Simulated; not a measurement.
**FeI2 (quintet): a spread of methods and bases**

Aim: run FeI2 (quintet) under a spread of inputs, and see what each costs and gives.

Method: the settings change from run to run; program: unnamed code, Gaussian basis.

6 further runs of the same task are left out: 4 that didn't finish, 2 set aside as unsound or not needed.

### Step 1. The relaxed structure

An earlier PBE0-D4 in a triple-zeta def2 set relaxation fixed the geometry. I takes a core potential in def2 sets; no spin-orbit term is included.

3 atoms, charge 0, spin multiplicity 5.

Atoms are counted from 1 here; the program's logs count them from 0.

Bond lengths: Fe1–I2 2.480 Å, Fe1–I3 2.480 Å. Angles: I2–Fe1–I3 178.8°.

### Step 2. CAM-B3LYP/def2-TZVP

Options: coordinates scaled by 1.25.

The input, in.yaml:

```yaml
crystal:
  periodic: [false, false, false]
  atoms:
    - {symbol: Fe, position_ang: [-0.018954, -0.010945, -0.000569]}
    - {symbol: I, position_ang: [-0.054442, -0.044967, 3.098468]}
    - {symbol: I, position_ang: [0.073395, 0.055912, -3.097899]}
basis:
  gaussian: {orbitals: def2-TZVP}
magnetization: {spin_polarized: true, initial_magnetization: 4}
hamiltonian: {xc: {name: CAM-B3LYP}}
scf: {omitted_lower_state_checks: [starts]}
output: {forces: true}
```

The run is started by

```
$ dft run in.yaml --threads 2 --pin off --events-out ev --progress --plain --max-ram 4352MiB
```

The log of the run (excerpt; [...] marks lines left out):

```text
Functional definition: CAM-B3LYP
  name "CAM-B3LYP"
  cite "Yanai, Tew & Handy, Chem. Phys. Lett. 393, 51 (2004) doi:10.1016/j.cplett.2004.06.011"
  cite "Iikura, Tsuneda, Yanai & Hirao, J. Chem. Phys. 115, 3540 (2001) doi:10.1063/1.1383587"
  cite "Becke, Phys. Rev. A 38, 3098 (1988) doi:10.1103/PhysRevA.38.3098"
  cite "Lee, Yang & Parr, Phys. Rev. B 37, 785 (1988) doi:10.1103/PhysRevB.37.785"
  cite "Vosko, Wilk & Nusair, Can. J. Phys. 58, 1200 (1980) doi:10.1139/p80-159"
[...]
  # Exact exchange under (alpha + beta erf(omega r))/r, Becke's under what is left of 1/r.
[...]
1403 factors; integrals over basis functions are off by at most 1.9e-4 eV
239 factors; integrals over basis functions are off by at most 1.7e-4 eV
[...]
mean field -50592.70628242 eV, -1859.2476629110 hartree, gradient 7.4e-11 eV, S^2 6.020615; 1 other end points of the search recorded, 0 dependent functions left out
[...]
reference -50592.70639763 eV, -1859.2476671449 hartree; 40, 36 occupied and 105, 109 virtual orbitals, 1403 factors
Total energy: -50592.70639763 eV, -1859.2476671449 hartree
Atom 0 at    -0.018954    -0.010945    -0.000569 Å, force     0.050434     0.029124     0.001515 eV/Å
Atom 1 at    -0.054442    -0.044967     3.098468 Å, force     0.023979     0.024260    -2.385360 eV/Å
Atom 2 at     0.073395     0.055912    -3.097899 Å, force    -0.074414    -0.053384     2.383846 eV/Å
Dipole moment:    -0.019470    -0.011243    -0.000585 e Å
Checks for a lower state left out: starts
```

Run time: 65 s. Hardware: 2 threads of Intel Xeon 6975P-C, shared host; peak memory 0.93 GiB.

Largest force 2.386 eV/Å, dipole 0.11 D, ⟨S²⟩ 6.021.

### Step 3. B97/def2-SVPD

This run has the search for lower states set to off.

The input, in.yaml:

```yaml
crystal:
  periodic: [false, false, false]
  atoms:
    - {symbol: Fe, position_ang: [-0.015163, -0.008756, -0.000455]}
    - {symbol: I, position_ang: [-0.043553, -0.035974, 2.478775]}
    - {symbol: I, position_ang: [0.058716, 0.044729, -2.478319]}
basis:
  gaussian: {orbitals: def2-SVPD}
magnetization: {spin_polarized: true, initial_magnetization: 4}
hamiltonian: {xc: {name: B97}}
scf: {lower_state_search: off}
```

Same command.

The log of the run (excerpt; [...] marks lines left out):

```text
Functional definition: B97
  name "B97"
  cite "Becke, J. Chem. Phys. 107, 8554 (1997) doi:10.1063/1.475007"
[...]
      + integral(e_c_pw_opposite_spin*poly(b97_u_opposite, cos0, cos1, cos2))
[...]
1236 factors; integrals over basis functions are off by at most 3.0e-4 eV
[...]
mean field -50586.92113098 eV, -1859.0350625169 hartree, gradient 5.6e-6 eV, S^2 6.009745; 0 other end points of the search recorded, 0 dependent functions left out
reference -50586.92116893 eV, -1859.0350639113 hartree; 40, 36 occupied and 64, 68 virtual orbitals, 1236 factors
Total energy: -50586.92116893 eV, -1859.0350639113 hartree
Checks for a lower state left out: stability, starts, cluster_reference, orbital_swaps, neighbouring_geometries, increment
```

It took 4.5 s on 2 threads of Intel Xeon 6975P-C, shared host.

⟨S²⟩ 6.010.

### Step 4. B2PLYP/def2-mTZVPP

Set apart from the defaults: multiplicity 7, a grid of angular degree 47.

The input, in.yaml:

```yaml
crystal:
  periodic: [false, false, false]
  atoms:
    - {symbol: Fe, position_ang: [-0.015163, -0.008756, -0.000455]}
    - {symbol: I, position_ang: [-0.043553, -0.035974, 2.478775]}
    - {symbol: I, position_ang: [0.058716, 0.044729, -2.478319]}
basis:
  gaussian: {orbitals: def2-mTZVPP, final_grid: {core_spheres: 20, valence_spheres: 16, degree: 47}}
magnetization: {spin_polarized: true, initial_magnetization: 6}
hamiltonian: {xc: {name: B2PLYP}}
scf: {omitted_lower_state_checks: [starts]}
output: {forces: true}
```

Launched as before.

The log of the run (excerpt; [...] marks lines left out):

```text
Functional definition: B2PLYP
  name "B2PLYP"
  cite "Grimme, J. Chem. Phys. 124, 034108 (2006) doi:10.1063/1.2148954"
  cite "Becke, Phys. Rev. A 38, 3098 (1988) doi:10.1103/PhysRevA.38.3098"
  cite "Lee, Yang & Parr, Phys. Rev. B 37, 785 (1988) doi:10.1103/PhysRevB.37.785"
[...]
1020 factors; integrals over basis functions are off by at most 4.7e-4 eV
[...]
mean field -50556.22552067 eV, -1857.9070196443 hartree, gradient 1.5e-10 eV, S^2 12.026257; 1 other end points of the search recorded, 0 dependent functions left out
13 core orbitals not correlated: weight in the atoms' cores, before any rotation towards them, 1.000 or more for the frozen orbitals, at most 0.000 for the correlated occupied ones
reference -50556.22564981 eV, -1857.9070243899 hartree; 28, 22 occupied and 64, 70 virtual orbitals, 1020 factors
second order -21.34634137 eV of doubles, -0.00000000 eV of singles
[...]
Total energy: -50561.98916198 eV, -1858.1188295555 hartree
Atom 0 at    -0.015163    -0.008756    -0.000455 Å, force    -0.143396    -0.082802    -0.004306 eV/Å
Atom 1 at    -0.043553    -0.035974     2.478775 Å, force     0.046520     0.021532     1.222586 eV/Å
Atom 2 at     0.058716     0.044729    -2.478319 Å, force     0.096877     0.061270    -1.218280 eV/Å
Dipole moment:     0.004097     0.002366     0.000123 e Å
Checks for a lower state left out: starts
```

It took 2.3 min on 2 threads of Intel Xeon 6975P-C, shared host; peak memory 0.6 GiB.

Largest force 1.224 eV/Å, dipole 0.02 D, ⟨S²⟩ 12.026.

### Step 5. PBE-QIDH/def2-SVP

Options: charge +1, multiplicity 2.

The input, in.yaml:

```yaml
crystal:
  periodic: [false, false, false]
  atoms:
    - {symbol: Fe, position_ang: [-0.015163, -0.008756, -0.000455]}
    - {symbol: I, position_ang: [-0.043553, -0.035974, 2.478775]}
    - {symbol: I, position_ang: [0.058716, 0.044729, -2.478319]}
basis:
  gaussian: {orbitals: def2-SVP}
total_charge: 1
magnetization: {spin_polarized: true, initial_magnetization: 1}
hamiltonian: {xc: {name: PBE-QIDH}}
scf: {omitted_lower_state_checks: [starts]}
```

Launched as before.

The log of the run (excerpt; [...] marks lines left out):

```text
Functional definition: PBE-QIDH
  name "PBE-QIDH"
  cite "Brémond, Sancho-García, Pérez-Jiménez & Adamo, J. Chem. Phys. 141, 031101 (2014) doi:10.1063/1.4890314"
  cite "Perdew, Burke & Ernzerhof, Phys. Rev. Lett. 77, 3865 (1996) doi:10.1103/PhysRevLett.77.3865"
[...]
1007 factors; integrals over basis functions are off by at most 4.0e-4 eV
[...]
mean field -50543.34059004 eV, -1857.4335071771 hartree, gradient 1.6e-10 eV, S^2 2.673906; 0 other end points of the search recorded, 0 dependent functions left out
13 core orbitals not correlated: weight in the atoms' cores, before any rotation towards them, 1.000 or more for the frozen orbitals, at most 0.000 for the correlated occupied ones
reference -50543.34060456 eV, -1857.4335077108 hartree; 25, 24 occupied and 45, 46 virtual orbitals, 1007 factors
second order -14.60413269 eV of doubles, -0.00000000 eV of singles
Total energy: -50548.20864879 eV, -1857.6124050367 hartree
Checks for a lower state left out: starts
```

It took 54 s on 2 threads of Intel Xeon 6975P-C, shared host.

⟨S²⟩ 2.674. The spin excess of 1.92 shows a contaminated determinant.

### Step 6. rPW86-PBE/def2-mTZVPP

This run has restricted open-shell orbitals, finite nuclei.

The input, in.yaml:

```yaml
crystal:
  periodic: [false, false, false]
  atoms:
    - {symbol: Fe, position_ang: [-0.015163, -0.008756, -0.000455]}
    - {symbol: I, position_ang: [-0.043553, -0.035974, 2.478775]}
    - {symbol: I, position_ang: [0.058716, 0.044729, -2.478319]}
basis:
  gaussian: {orbitals: def2-mTZVPP, nuclear_model: gaussian}
magnetization: {spin_polarized: false, initial_magnetization: 4}
hamiltonian: {xc: {name: rPW86-PBE}}
output: {forces: true}
```

The command is unchanged.

The log of the run (excerpt; [...] marks lines left out):

```text
Functional definition: rPW86-PBE
  name "rPW86-PBE"
  cite "Murray, Lee & Langreth, J. Chem. Theory Comput. 5, 2754 (2009) doi:10.1021/ct900365q"
  cite "Perdew, Burke & Ernzerhof, Phys. Rev. Lett. 77, 3865 (1996) doi:10.1103/PhysRevLett.77.3865"
  parent pbe
[...]
986 factors; their error is unknown
[...]
mean field -50619.48569737 eV, -1860.2317882587 hartree, gradient 1.9e-10 eV, S^2 6.000000; 21 other end points of the search recorded, 0 dependent functions left out
[...]
reference -50619.48578627 eV, -1860.2317915256 hartree; 40, 36 occupied and 65, 69 virtual orbitals, 986 factors
Total energy: -50619.48578627 eV, -1860.2317915256 hartree
Atom 0 at    -0.015163    -0.008756    -0.000455 Å, force     0.003843     0.002219     0.000115 eV/Å
Atom 1 at    -0.043553    -0.035974     2.478775 Å, force    -0.005785    -0.004159     0.187239 eV/Å
Atom 2 at     0.058716     0.044729    -2.478319 Å, force     0.001943     0.001940    -0.187355 eV/Å
Dipole moment:    -0.010236    -0.005911    -0.000307 e Å
```

Wall time 2.6 min (2 threads of Intel Xeon 6975P-C, shared host).

Largest force 0.187 eV/Å, dipole 0.06 D.

### Step 7. B97M-V/def2-SVPD

The input, in.yaml:

```yaml
crystal:
  periodic: [false, false, false]
  atoms:
    - {symbol: Fe, position_ang: [-0.015163, -0.008756, -0.000455]}
    - {symbol: I, position_ang: [-0.043553, -0.035974, 2.478775]}
    - {symbol: I, position_ang: [0.058716, 0.044729, -2.478319]}
basis:
  gaussian: {orbitals: def2-SVPD}
magnetization: {spin_polarized: true, initial_magnetization: 4}
hamiltonian: {xc: {name: B97M-V}}
scf: {omitted_lower_state_checks: [starts]}
output: {forces: true}
```

The command is unchanged.

The log of the run (excerpt; [...] marks lines left out):

```text
Functional definition: B97M-V
  name "B97M-V"
  cite "Mardirossian & Head-Gordon, J. Chem. Phys. 142, 074111 (2015) doi:10.1063/1.4907719"
  cite "Becke, J. Chem. Phys. 107, 8554 (1997) doi:10.1063/1.475007"
  cite "Vydrov & Van Voorhis, J. Chem. Phys. 133, 244103 (2010) doi:10.1063/1.3521275"
  # Of w^i u^j: cxij and so on, Table III.
[...]
  gx(w, u) = cx00 + cx01*u + cx02*u^2 + (cx10 + cx11*u)*w
  gss(w, u) = css00 + css02*u^2 + css10*w + (css32*w^3 + css42*w^4)*u^2
  gos(w, u) = cos00 + cos01*u + cos03*u^3 + cos10*w + cos32*w^3*u^2
[...]
      + integral(e_c_pw_mod_opposite_spin*gos(b97_w_opposite, b97_u_opposite)) + vv10(b, c)
[...]
1146 factors; their error is unknown
[...]
mean field -50579.10523689 eV, -1858.7478337070 hartree, gradient 1.2e-10 eV, S^2 6.015951; 1 other end points of the search recorded, 0 dependent functions left out
[...]
reference -50579.10532558 eV, -1858.7478369662 hartree; 40, 36 occupied and 64, 68 virtual orbitals, 1146 factors
Total energy: -50579.10532558 eV, -1858.7478369662 hartree
Atom 0 at    -0.015163    -0.008756    -0.000455 Å, force     0.004156     0.002400     0.000125 eV/Å
Atom 1 at    -0.043553    -0.035974     2.478775 Å, force    -0.003882    -0.002624     0.087389 eV/Å
Atom 2 at     0.058716     0.044729    -2.478319 Å, force    -0.000274     0.000224    -0.087514 eV/Å
Dipole moment:    -0.011513    -0.006649    -0.000346 e Å
Checks for a lower state left out: starts
```

Run time: 2.6 min. Hardware: 2 threads of Intel Xeon 6975P-C, shared host.

Largest force 0.088 eV/Å, dipole 0.06 D, ⟨S²⟩ 6.016.

### Step 8. MP2/def2-TZVPP

Set apart from the defaults: restricted open-shell orbitals, atoms shaken by 0.08 Å, relativity set to none.

The input, in.yaml:

```yaml
crystal:
  periodic: [false, false, false]
  atoms:
    - {symbol: Fe, position_ang: [-0.124274, -0.079424, -0.054821]}
    - {symbol: I, position_ang: [-0.027268, -0.136505, 2.502132]}
    - {symbol: I, position_ang: [0.019749, 0.033653, -2.497670]}
basis:
  gaussian: {orbitals: def2-TZVPP}
magnetization: {spin_polarized: false, initial_magnetization: 4}
hamiltonian: {xc: {name: HF}, pseudopotentials: {relativity: none}}
correlation: {method: mp2}
scf: {omitted_lower_state_checks: [starts]}
```

Launched as before.

The log of the run (excerpt; [...] marks lines left out):

```text
Functional definition: HF
  name "HF"
  cite "Fock, Z. Phys. 61, 126 (1930) doi:10.1007/BF01340294"
  parent pbe
[...]
1411 factors; integrals over basis functions are off by at most 5.6e-4 eV
[...]
mean field -50501.83290432 eV, -1855.9081278621 hartree, gradient 1.9e-6 eV, S^2 6.000000; 0 other end points of the search recorded, 0 dependent functions left out
[...]
13 core orbitals not correlated: weight in the atoms' cores, before any rotation towards them, 1.000 or more for the frozen orbitals, at most 0.000 for the correlated occupied ones
reference -50501.83290432 eV, -1855.9081278621 hartree; 27, 23 occupied and 124, 128 virtual orbitals, 1411 factors
second order -40.90621051 eV of doubles, -0.13900839 eV of singles
Total energy: -50542.87812322 eV, -1857.4165118351 hartree
Checks for a lower state left out: starts
```

Wall time 26 s (2 threads of Intel Xeon 6975P-C, shared host); peak memory 0.81 GiB.

### Step 9. r2SCAN50/def2-SVP

Options: a point charge of -1.00 e beside it.

The input, in.yaml:

```yaml
crystal:
  periodic: [false, false, false]
  atoms:
    - {symbol: Fe, position_ang: [-0.015163, -0.008756, -0.000455]}
    - {symbol: I, position_ang: [-0.043553, -0.035974, 2.478775]}
    - {symbol: I, position_ang: [0.058716, 0.044729, -2.478319]}
basis:
  gaussian: {orbitals: def2-SVP, point_charges: [{charge: -1.00, position_ang: [4.636, -0.468, -0.484]}]}
magnetization: {spin_polarized: true, initial_magnetization: 4}
hamiltonian: {xc: {name: r2SCAN50}}
output: {forces: true}
```

Launched as before.

The log of the run (excerpt; [...] marks lines left out):

```text
Functional definition: r2SCAN50
  name "r2SCAN50"
  cite "Bursch, Neugebauer, Ehlert & Grimme, J. Chem. Phys. 156, 134105 (2022) doi:10.1063/5.0086040"
  cite "Furness, Kaplan, Ning, Perdew & Sun, J. Phys. Chem. Lett. 11, 8208 (2020) doi:10.1021/acs.jpclett.0c02405"
  cite "Furness, Kaplan, Ning, Perdew & Sun, J. Phys. Chem. Lett. 11, 9248 (2020) doi:10.1021/acs.jpclett.0c03077"
  parent r2scan
[...]
1007 factors; integrals over basis functions are off by at most 4.0e-4 eV
[...]
mean field -50589.70281486 eV, -1859.1372875138 hartree, gradient 1.9e-10 eV, S^2 6.013854; 6 other end points of the search recorded, 0 dependent functions left out
[...]
reference -50589.70282609 eV, -1859.1372879267 hartree; 40, 36 occupied and 43, 47 virtual orbitals, 1007 factors
Total energy: -50589.70282609 eV, -1859.1372879267 hartree
Atom 0 at    -0.015163    -0.008756    -0.000455 Å, force     0.602838    -0.050037    -0.138089 eV/Å
Atom 1 at    -0.043553    -0.035974     2.478775 Å, force    -0.203782     0.008325     0.490475 eV/Å
Atom 2 at     0.058716     0.044729    -2.478319 Å, force    -0.227535     0.026572    -0.392033 eV/Å
Dipole moment:     0.213327    -0.032816    -0.042197 e Å
```

Wall time 61 s (2 threads of Intel Xeon 6975P-C, shared host).

Largest force 0.620 eV/Å, dipole 1.06 D, ⟨S²⟩ 6.014.

### Step 10. All runs side by side

| level | charge | multiplicity | geometry | functions | energy (eV) | time |
| --- | --- | --- | --- | --- | --- | --- |
| CAM-B3LYP/def2-TZVP | 0 | 5 | scaled | 145 | -50592.706 | 65 s |
| B97/def2-SVPD | 0 | 5 | relaxed | 104 | -50586.921 | 4.5 s |
| B2PLYP/def2-mTZVPP | 0 | 7 | relaxed | 105 | -50561.989 | 2.3 min |
| PBE-QIDH/def2-SVP | 1 | 2 | relaxed | 83 | -50548.209 | 54 s |
| rPW86-PBE/def2-mTZVPP | 0 | 5 | relaxed | 105 | -50619.486 | 2.6 min |
| B97M-V/def2-SVPD | 0 | 5 | relaxed | 104 | -50579.105 | 2.6 min |
| MP2/def2-TZVPP | 0 | 5 | shaken | 164 | -50542.878 | 26 s |
| r2SCAN50/def2-SVP | 0 | 5 | relaxed, point charge | 83 | -50589.703 | 61 s |

### Step 11. Outcome

| quantity | value |
| --- | --- |
| runs | 8 |
| quickest | B97/def2-SVPD, 4.5 s |
| slowest | rPW86-PBE/def2-mTZVPP, 2.6 min |
| spread of total energies, same state and geometry | 40.4 eV |
| dipole, same state and geometry | 0.06 to 0.06 D |

rPW86-PBE/def2-mTZVPP took 36 times as long as B97/def2-SVPD. The jobs differ in tasks and options as well as level. Total energies at one charge and spin differ by 40 eV between levels, so only differences within one level mean anything. At the PBE0-D4/def2-TZVP geometry and in the same state, runs without warnings or point charges leave forces up to 0.19 eV/Å (rPW86-PBE/def2-mTZVPP), against 2.4 eV/Å where the atoms were moved.
